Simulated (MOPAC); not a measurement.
Input for MOPAC: PM6 on Cl2, a point of a bond scan (R = 2.215 Å).

```
PM6 1SCF PRECISE CHARGE=0 THREADS=1
Cl2

Cl    -0.00000000 1    -0.00000000 1    -1.00673096 1
Cl     0.00000000 1     0.00000000 1     1.20807715 1
```

Output:

```
*******************************************************************************
 **                                                                           **
 **                              MOPAC v23.2.5                                **
 **                                                                           **
 *******************************************************************************
 ** MOPAC's Digital Object Identifier: https://doi.org/10.5281/zenodo.6511958 **
 **                                                                           **
 ** Please cite the open-source release paper for use of this MOPAC version:  **
 ** J. E. Moussa and J. J. P. Stewart (2026)                                  **
 ** MOPAC: An open-source semiempirical molecular orbital program             **
 ** J. Open Source Softw., 11(119), 8025, https://doi.org/10.21105/joss.08025 **
 *******************************************************************************

                              PM6 CALCULATION RESULTS

 *******************************************************************************
 *  PM6        - The PM6 Hamiltonian to be used
 *
 *
 *
 *                 CHARGE ON SYSTEM = 0
 *
 *
 *
 *  PRECISE    - TIGHTER CRITERIA TO BE USED
 *  1SCF       - DO 1 SCF AND THEN STOP
 *  THREADS=1  - MULTI-THREADING NOT USED
 *  T=         - A TIME OF 172800.0 SECONDS REQUESTED
 *  DUMP=N     - RESTART FILE WRITTEN EVERY 7200.0 SECONDS REQUESTED
 *******************************************************************************
PM6 1SCF PRECISE CHARGE=0 THREADS=1
 Cl2

   ATOM   CHEMICAL          X               Y               Z
  NUMBER   SYMBOL      (ANGSTROMS)     (ANGSTROMS)     (ANGSTROMS)

     1      Cl         -0.00000000  *  -0.00000000  *  -1.00673096  *
     2      Cl          0.00000000  *   0.00000000  *   1.20807715  *



          CARTESIAN COORDINATES

    NO.       ATOM           X           Y           Z

     1        Cl         -0.0000     -0.0000     -1.0067
     2        Cl          0.0000      0.0000      1.2081

 General Reference for PM6:
 "Optimization of Parameters for Semiempirical Methods V: Modification of NDDO Approximations
 and Application to 70 Elements", J. J. P. Stewart, J. Mol. Mod., 13, 1173-1213 (2007)
 URL: https://link.springer.com/article/10.1007/s00894-007-0233-4

           Empirical Formula: Cl2  =     2 atoms



      MOLECULAR POINT GROUP   :   D*h


      RHF CALCULATION, NO. OF DOUBLY OCCUPIED LEVELS = 7


 -------------------------------------------------------------------------------
 PM6 1SCF PRECISE CHARGE=0 THREADS=1
 Cl2



     1SCF WAS SPECIFIED, SO BFGS WAS NOT USED
     SCF FIELD WAS ACHIEVED


                              PM6 CALCULATION
                                                       MOPAC v23.2.5 Linux




          FINAL HEAT OF FORMATION =          9.64873 KCAL/MOL =      40.37030 KJ/MOL


          COSMO AREA              =         80.68 SQUARE ANGSTROMS
          COSMO VOLUME            =         63.20 CUBIC ANGSTROMS

          IONIZATION POTENTIAL    =         11.240345 EV
          HOMO LUMO ENERGIES (EV) =        -11.240 -3.186
          NO. OF FILLED LEVELS    =          7
          MOLECULAR WEIGHT        =         70.9060         POINT GROUP:  D*h

          MOLECULAR DIMENSIONS (Angstroms)

            Atom       Atom       Distance
           Cl     2   Cl     1     2.21481
           Cl     2   Cl     1     0.00000
           Cl     1   Cl     2     0.00000


          SCF CALCULATIONS        =          1





   ATOM   CHEMICAL          X               Y               Z
  NUMBER   SYMBOL      (ANGSTROMS)     (ANGSTROMS)     (ANGSTROMS)

     1      Cl         -0.00000000  *  -0.00000000  *  -1.00673096  *
     2      Cl          0.00000000  *   0.00000000  *   1.20807715  *

                             CARTESIAN COORDINATES

   1   Cl       -0.000000000    -0.000000000    -1.006730960
   2   Cl        0.000000000     0.000000000     1.208077150


           Empirical Formula: Cl2  =     2 atoms



      MOLECULAR POINT GROUP   :   D*h


                  EIGENVALUES
 -26.53066 -25.42239 -14.92232 -12.76148 -12.76148 -11.24034 -11.24034  -3.18621
  84.42689  84.42689  85.22222  86.01147  86.01147  86.17937  87.43238  87.43238
  87.45626  87.45626


              NET ATOMIC CHARGES AND DIPOLE CONTRIBUTIONS

  ATOM NO.   TYPE          CHARGE      No. of ELECS.   s-Pop       p-Pop       d-Pop
    1         Cl          -0.000000        7.0000     1.99659     5.00022     0.00319
    2         Cl           0.000000        7.0000     1.99659     5.00022     0.00319
 DIPOLE           X         Y         Z       TOTAL
 POINT-CHG.     0.000     0.000     0.000     0.000
 HYBRID         0.000    -0.000    -0.000     0.000
 SUM            0.000    -0.000     0.000     0.000


          ATOMIC ORBITAL ELECTRON POPULATIONS

     Atom    s        px        py        pz      x^2-y^2     xz        z^2       yz        xy
    1 Cl   1.99659   1.99906   1.99906   1.00209   0.00000   0.00094   0.00132   0.00094   0.00000
    2 Cl   1.99659   1.99906   1.99906   1.00209   0.00000   0.00094   0.00132   0.00094   0.00000

 **********************
 *                    *
 * JOB ENDED NORMALLY *
 *                    *
 **********************




 == MOPAC DONE ==
```

The run finished.

Cost: roughly 0.020 core-seconds.
